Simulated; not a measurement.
# SiH2F2 (singlet): one geometry, many settings

What do other methods and options give for SiH2F2 (singlet) at this geometry, and how long do they take?

Method: the settings change from run to run; program: unnamed code, Gaussian basis.

12 further runs of the same task are left out: 6 that didn't finish, 6 set aside as unsound or not needed.

**1. The geometry**

The geometry is a PBE0/def2-TZVP stationary point (not a proven minimum).

5 atoms, charge 0, spin multiplicity 1.

Atoms are counted from 1 here; the program's logs count them from 0.

Bond lengths: Si1–F2 1.586 Å, Si1–F3 1.586 Å, Si1–H4 1.474 Å, Si1–H5 1.474 Å. Angles: F2–Si1–F3 108.0°, F2–Si1–H4 108.5°, F2–Si1–H5 108.5°, F3–Si1–H4 108.5°, F3–Si1–H5 108.5°, H4–Si1–H5 114.7°.

Geometry (Å):

```xyz
5
F2H2Si
Si    0.0000   -0.4966    0.0000
F     0.0000    0.4356   -1.2828
F     0.0000    0.4356    1.2828
H     1.2412   -1.2925    0.0000
H    -1.2412   -1.2925    0.0000
```

**2. CCSD(T) on RHF/cc-pVDZ**

File in.yaml:

```yaml
crystal:
  periodic: [false, false, false]
  atoms:
    - {symbol: Si, position_ang: [0.000000, -0.496554, 0.000000]}
    - {symbol: F, position_ang: [0.000000, 0.435600, -1.282833]}
    - {symbol: F, position_ang: [0.000000, 0.435600, 1.282833]}
    - {symbol: H, position_ang: [1.241155, -1.292458, 0.000000]}
    - {symbol: H, position_ang: [-1.241155, -1.292458, 0.000000]}
basis:
  gaussian: {orbitals: cc-pVDZ}
magnetization: {spin_polarized: false}
hamiltonian: {pseudopotentials: {relativity: none}}
correlation: {method: ccsd_t, electrons: outside_noble_gas, diis_vectors: 12}
accuracy: high
scf: {lower_state_search: off}
```

The run is started by

```bash
$ dft run in.yaml --threads 1 --pin off --events-out ev --progress --plain --max-ram 2393MiB
```

The program printed (excerpt; [...] marks lines left out):

```text
Functional definition: HF
  name "HF"
  cite "Fock, Z. Phys. 61, 126 (1930) doi:10.1007/BF01340294"
  parent pbe
[...]
1199 factors; integrals over basis functions are off by at most 3.6e-9 eV
[...]
mean field -13308.75287025 eV, -489.0876469849 hartree, gradient 8.4e-8 eV, S^2 0.000000; 0 other end points of the search recorded, 0 dependent functions left out
7 core orbitals not correlated: weight in the atoms' cores, before any rotation towards them, 1.000 or more for the frozen orbitals, at most 0.000 for the correlated occupied ones
reference -13308.75287025 eV, -489.0876469849 hartree; 10, 10 occupied and 39, 39 virtual orbitals, 1199 factors
second order -12.85926025 eV of doubles, -0.00000000 eV of singles
cycle   1  -12.98680291 eV  change   -1.3e-1 eV  update   8.1e-2
[...]
cycle  18  -13.34771901 eV  change   1.8e-10 eV  update   1.3e-9
perturbative correction -0.19996978 eV, -0.0073487538 hartree
Total energy: -13322.30055904 eV, -489.5855153650 hartree
Checks for a lower state left out: stability, starts, cluster_reference, orbital_swaps, neighbouring_geometries, increment
```

Run time: 2.5 s. Hardware: 1 thread of Arm Neoverse V1, shared host.

From the report: correlation -13.5477 eV; T1 0.012; largest double amplitude 0.03.

**3. CASCI(2,4)/STO-3G**

in.yaml, as its differences from that of step 2:

```diff
@@ -9,7 +9,5 @@
 basis:
-  gaussian: {orbitals: cc-pVDZ}
-magnetization: {spin_polarized: false}
-hamiltonian: {pseudopotentials: {relativity: none}}
-correlation: {method: ccsd_t, electrons: outside_noble_gas, diis_vectors: 12}
+  gaussian: {orbitals: STO-3G}
+correlation: {active_space: {window: {electrons: 2, orbitals: 4}, fixed_orbitals: true}}
 accuracy: high
-scf: {lower_state_search: off}
+scf: {lower_state_search: full}
```

Launched as before.

The program printed:

```text
Functional definition: HF
  name "HF"
  cite "Fock, Z. Phys. 61, 126 (1930) doi:10.1007/BF01340294"
  parent pbe
  exchange = exact_x
  correlation = 0
387 factors; integrals over basis functions are off by at most 2.5e-8 eV
mean field evaluation 1: about -13137.2393 eV, gradient 2.2e1 eV
mean field evaluation 2: about -13137.2813 eV, gradient 2.2e1 eV
mean field evaluation 4: about -13139.5035 eV, gradient 1.2e0 eV
mean field evaluation 8: about -13139.5131 eV, gradient 3.5e-6 eV
mean field -13139.51311731 eV, -482.8682007794 hartree, gradient 6.0e-9 eV, S^2 0.000000; 0 other end points of the search recorded, 0 dependent functions left out
reference -13139.51311731 eV, -482.8682007794 hartree; 17, 17 occupied and 4, 4 virtual orbitals, 387 factors
state -13139.59603867 eV, -482.8712480831 hartree
Total energy: -13139.59603867 eV, -482.8712480831 hartree
```

Run time: 0.15 s. Hardware: 1 thread of Arm Neoverse V1, shared host.

From the report: 6 determinants; active occupations 2.00, 0.00, 0.00, 0.00.

**4. HF/def2-SVP**

in.yaml, as its differences from that of step 3:

```diff
@@ -9,5 +9,5 @@
 basis:
-  gaussian: {orbitals: STO-3G}
-correlation: {active_space: {window: {electrons: 2, orbitals: 4}, fixed_orbitals: true}}
-accuracy: high
-scf: {lower_state_search: full}
+  gaussian: {orbitals: def2-SVP}
+magnetization: {spin_polarized: false}
+hamiltonian: {xc: hf}
+output: {orbitals: {seedname: orbitals}}
```

Same command.

The program printed:

```text
Functional definition: HF
  name "HF"
  cite "Fock, Z. Phys. 61, 126 (1930) doi:10.1007/BF01340294"
  parent pbe
  exchange = exact_x
  correlation = 0
524 factors; integrals over basis functions are off by at most 1.1e-3 eV
mean field evaluation 1: about -13300.0429 eV, gradient 3.2e1 eV
mean field evaluation 2: about -13300.0442 eV, gradient 3.2e1 eV
mean field evaluation 4: about -13301.9411 eV, gradient 1.6e0 eV
mean field evaluation 8: about -13301.9504 eV, gradient 1.8e-4 eV
mean field -13301.95042704 eV, -488.8376618078 hartree, gradient 1.6e-5 eV, S^2 0.000000; 0 other end points of the search recorded, 0 dependent functions left out
reference -13301.95042704 eV, -488.8376618078 hartree; 17, 17 occupied and 39, 39 virtual orbitals, 524 factors
Total energy: -13301.95042704 eV, -488.8376618078 hartree
```

Run time: 0.27 s. Hardware: 1 thread of Arm Neoverse V1, shared host.

**5. HF/cc-pVDZ**

in.yaml, as its differences from that of step 4:

```diff
@@ -9,5 +9,5 @@
 basis:
-  gaussian: {orbitals: def2-SVP}
-magnetization: {spin_polarized: false}
-hamiltonian: {xc: hf}
+  gaussian: {orbitals: cc-pVDZ}
+magnetization: {spin_polarized: true, initial_magnetization: 0}
+hamiltonian: {xc: hf, pseudopotentials: {relativity: scalar}}
 output: {orbitals: {seedname: orbitals}}
```

Same command.

The program printed:

```text
Functional definition: HF
  name "HF"
  cite "Fock, Z. Phys. 61, 126 (1930) doi:10.1007/BF01340294"
  parent pbe
  exchange = exact_x
  correlation = 0
527 factors; integrals over basis functions are off by at most 8.4e-4 eV
mean field evaluation 1: about -13325.9384 eV, gradient 2.2e1 eV
mean field evaluation 2: about -13325.9845 eV, gradient 2.3e1 eV
mean field evaluation 4: about -13327.8855 eV, gradient 1.1e0 eV
mean field evaluation 8: about -13327.9000 eV, gradient 1.2e-3 eV
mean field -13327.90004785 eV, -489.7912927835 hartree, gradient 1.4e-5 eV, S^2 0.000000; 0 other end points of the search recorded, 0 dependent functions left out
reference -13327.90004785 eV, -489.7912927835 hartree; 17, 17 occupied and 39, 39 virtual orbitals, 527 factors
Total energy: -13327.90004785 eV, -489.7912927835 hartree
Relativity: scalar
```

Wall time 0.45 s (1 thread of Arm Neoverse V1, shared host).

From the report: ⟨S²⟩ of the determinant 0.000 (pure singlet: 0.00).

**6. CISD/def2-mTZVP**

in.yaml, as its differences from that of step 5:

```diff
@@ -9,5 +9,4 @@
 basis:
-  gaussian: {orbitals: cc-pVDZ}
-magnetization: {spin_polarized: true, initial_magnetization: 0}
-hamiltonian: {xc: hf, pseudopotentials: {relativity: scalar}}
-output: {orbitals: {seedname: orbitals}}
+  gaussian: {orbitals: def2-mTZVP}
+correlation: {active_space: {ras: {orbitals: [10, 0, 49], electrons: 20, max_holes: 2, max_particles: 2}, fixed_orbitals: true}}
+accuracy: high
```

The command is unchanged.

The program printed:

```text
Functional definition: HF
  name "HF"
  cite "Fock, Z. Phys. 61, 126 (1930) doi:10.1007/BF01340294"
  parent pbe
  exchange = exact_x
  correlation = 0
1241 factors; integrals over basis functions are off by at most 3.7e-9 eV
mean field evaluation 1: about -13309.3967 eV, gradient 3.5e1 eV
mean field evaluation 2: about -13309.4292 eV, gradient 3.5e1 eV
mean field evaluation 4: about -13311.5062 eV, gradient 1.7e0 eV
mean field evaluation 8: about -13311.5192 eV, gradient 4.7e-2 eV
mean field -13311.51918009 eV, -489.1893069967 hartree, gradient 1.8e-8 eV, S^2 0.000000; 0 other end points of the search recorded, 0 dependent functions left out
reference -13311.51918009 eV, -489.1893069967 hartree; 17, 17 occupied and 49, 49 virtual orbitals, 1241 factors
state -13323.44422173 eV, -489.6275441938 hartree
Total energy: -13323.44422173 eV, -489.6275441938 hartree
```

It took 7.5 s on 1 thread of Arm Neoverse V1, shared host.

From the report: 88,585 determinants.

**7. CCSD on RHF/6-31G**

in.yaml, as its differences from that of step 6:

```diff
@@ -9,4 +9,6 @@
 basis:
-  gaussian: {orbitals: def2-mTZVP}
-correlation: {active_space: {ras: {orbitals: [10, 0, 49], electrons: 20, max_holes: 2, max_particles: 2}, fixed_orbitals: true}}
-accuracy: high
+  gaussian: {orbitals: 6-31G}
+magnetization: {spin_polarized: false}
+correlation: {method: ccsd, electrons: outside_noble_gas}
+scf: {omitted_lower_state_checks: [cluster_reference]}
+output: {forces: true}
```

The command is unchanged.

The program printed (excerpt; [...] marks lines left out):

```text
Functional definition: HF
  name "HF"
  cite "Fock, Z. Phys. 61, 126 (1930) doi:10.1007/BF01340294"
  parent pbe
[...]
354 factors; integrals over basis functions are off by at most 1.5e-4 eV
[...]
mean field -13304.93687934 eV, -488.9474119055 hartree, gradient 2.7e-6 eV, S^2 0.000000; 0 other end points of the search recorded, 0 dependent functions left out
7 core orbitals not correlated: weight in the atoms' cores, before any rotation towards them, 1.000 or more for the frozen orbitals, at most 0.000 for the correlated occupied ones
reference -13304.93687934 eV, -488.9474119055 hartree; 10, 10 occupied and 18, 18 virtual orbitals, 354 factors
second order -8.12291202 eV of doubles, -0.00000000 eV of singles
cycle   1  -8.04194021 eV  change    8.1e-2 eV  update   8.0e-2
[...]
cycle   8  -8.35639064 eV  change    2.2e-5 eV  update   1.3e-5
[...]
Total energy: -13313.29326998 eV, -489.2545035974 hartree
Atom 0 at     0.000000    -0.496554     0.000000 Å, force    -0.000000    -4.194055    -0.000000 eV/Å
Atom 1 at     0.000000     0.435600    -1.282833 Å, force    -0.000000     2.364284    -3.279642 eV/Å
Atom 2 at     0.000000     0.435600     1.282833 Å, force    -0.000000     2.364284     3.279642 eV/Å
Atom 3 at     1.241155    -1.292458     0.000000 Å, force     0.383760    -0.267256    -0.000000 eV/Å
Atom 4 at    -1.241155    -1.292458     0.000000 Å, force    -0.383760    -0.267256    -0.000000 eV/Å
Dipole moment:    -0.000000    -0.527060     0.000000 e Å
Checks for a lower state left out: cluster_reference
```

Run time: 0.69 s. Hardware: 1 thread of Arm Neoverse V1, shared host.

From the report: correlation -8.3564 eV; T1 0.012; largest double amplitude 0.06.

**8. All runs side by side**

```
                      level         correlated  functions  energy (eV)    time
     CCSD(T) on RHF/cc-pVDZ  outside noble gas         56  -13322.3006   2.5 s
          CASCI(2,4)/STO-3G                            21  -13139.5960  0.15 s
                HF/def2-SVP                            56  -13301.9504  0.27 s
HF/cc-pVDZ (relativity set)                            56  -13327.9000  0.45 s
            CISD/def2-mTZVP            valence         66  -13323.4442   7.5 s
          CCSD on RHF/6-31G  outside noble gas         35  -13313.2933  0.69 s
```

**9. Results**

| quantity | value |
| --- | --- |
| runs | 6 |
| quickest | CASCI(2,4)/STO-3G, 0.15 s |
| slowest | CISD/def2-mTZVP, 7.5 s |

Total energies in different bases, with other cores or another treatment of relativity can't be set against each other. CISD/def2-mTZVP took 50 times as long as CASCI(2,4)/STO-3G; the jobs differ in more than the method.
